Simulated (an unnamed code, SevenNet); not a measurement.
Lattice constant a of 1T (CdI2-type) TiSe2 (undistorted form, which takes a superstructure on cooling): levels of theory against measurement

Reference value: 3.536 Å (measured, temperature not stated, no zero-point or thermal correction; as tabulated in Björkman (2014), arXiv:1406.2436).

```csv
level (code),value (Å)
SevenNet-l3i5,3.547
LDA (unnamed code),3.438
PBE (unnamed code),…
revPBE (unnamed code),…
PBE-D3(BJ) (unnamed code),3.481
PBE-D4 (unnamed code),3.498
PBEsol-D3(BJ) (unnamed code),…
rVV10 (unnamed code),3.580
HSE06 (unnamed code),3.547
HSE06-D3(BJ) (unnamed code),…
PBE0 (unnamed code),3.554
Hartree–Fock (unnamed code),3.707
```

Question: Complete the blanks.

Answer: 
- PBE (unnamed code), value (Å): 3.539
- revPBE (unnamed code), value (Å): 3.574
- PBEsol-D3(BJ) (unnamed code), value (Å): 3.412
- HSE06-D3(BJ) (unnamed code), value (Å): 3.474

Differences against the reference: SevenNet-l3i5 +0.31 %, LDA -2.77 %, PBE +0.08 %, revPBE +1.07 %, PBE-D3(BJ) -1.56 %, PBE-D4 -1.07 %, PBEsol-D3(BJ) -3.51 %, rVV10 +1.24 %, HSE06 +0.31 %, HSE06-D3(BJ) -1.75 %, PBE0 +0.51 %, Hartree–Fock +4.84 %.

The reference's temperature isn't stated, so close values are not ranked against it. Off by more than 1.25 %, or 1.75 % on the side where a correction would as a rule narrow the miss (bounds picked here): Hartree–Fock (+4.84 %), PBEsol-D3(BJ) (-3.51 %), LDA (-2.77 %), HSE06-D3(BJ) (-1.75 %).

The reference isn't brought to a static lattice, while the calculations are for one, so the differences are not the levels' errors alone.  LDA: LDA has no dispersion term either, though it tends to give short spacings of layers, chains or molecules. SevenNet-l3i5, PBE, revPBE, HSE06, PBE0, Hartree–Fock: the relaxed cell lies over 5 % above the published volume, since the layers sit too far apart, and the minimum can be shallow. With revPBE the layers hardly bind (c = 9.00 Å), so its a is nearly that of a single layer. PBE, revPBE, HSE06, PBE0, Hartree–Fock: the cell comes from a level without a dispersion term, which matters for the spacing of layers, chains or molecules. HSE06, HSE06-D3(BJ), PBE0, Hartree–Fock: exact exchange on metals and semimetals is sensitive to the k mesh and can open a false gap. HSE06-D3(BJ): the run warned that the count of filled bands differs between k points. Cutoffs and k meshes differ between the levels. The unnamed code's density-functional and Hartree–Fock values are scalar-relativistic unless marked +SOC, with PAW data made under PBE.

Machine-learned potentials (SevenNet-l3i5) are trained on DFT data: a solid inside that data is no test of them.

Differences are worked out from the printed values.
